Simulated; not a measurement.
Co, first-principles data

Co:
```
Co
1.0
    2.45593     0.00000     0.00000
   -1.22797     2.12690     0.00000
    0.00000     0.00000     3.96777
Co
2
Direct
  0.33333   0.66667   0.75000
  0.66667   0.33333   0.25000
```
Starting moments (μB, in the order of the atoms Co Co): 1.6 1.6.

Space group P6_3/mmc (No. 194), hcp (Mg type); conventional cell a = b = 2.4559 Å, c = 3.9678 Å, α = β = 90.00°, γ = 120.00°.

Method: plane-wave PAW PBEsol. Structure relaxed to zero pressure with the same functional. Other levels are named where they apply.

### Cell and energy

```yaml
volume_per_atom: 10.36 Å³
density: 9.44 g/cm³
```

### Electronic structure

```yaml
electronic_character: metallic (no gap)
Density of states at the Fermi level: 0.82 states/eV per atom (mean over ±0.08 eV)
```

### Magnetism

```yaml
magnetic_order: ferromagnetic
net_moment: 1.56 μB per atom
```

Measured values beside these (the calculation is for a static lattice, so differences also hold thermal and zero-point effects unless the basis says static lattice):

```tsv
quantity	measured	PBEsol	basis and source
V (Å³/atom)	10.96	10.36	static lattice; 0 K; as given in K. Lejaeghere, V. Van Speybroeck, G. Van Oost et al., Critical reviews in solid state and materials sciences (2013), arXiv:1204.2733
```

Symmetry was held in the PBEsol relaxation. Spin order of the final state: ferromagnetic, chosen from 5 collinear starts compared on coarse meshes (ties went to the first, and starts can fall back to one state), not a proven ground state. Textbook magnetic order: ferromagnetic. Axis ratios of metals converge slowly with the k-mesh, so a and c are less sure than the volume.

Potentials: the earlier of the program's two PAW sets. The files were generated under PBE; for other functionals the program regenerates the frozen cores, and for LDA and PBEsol the local potential too.
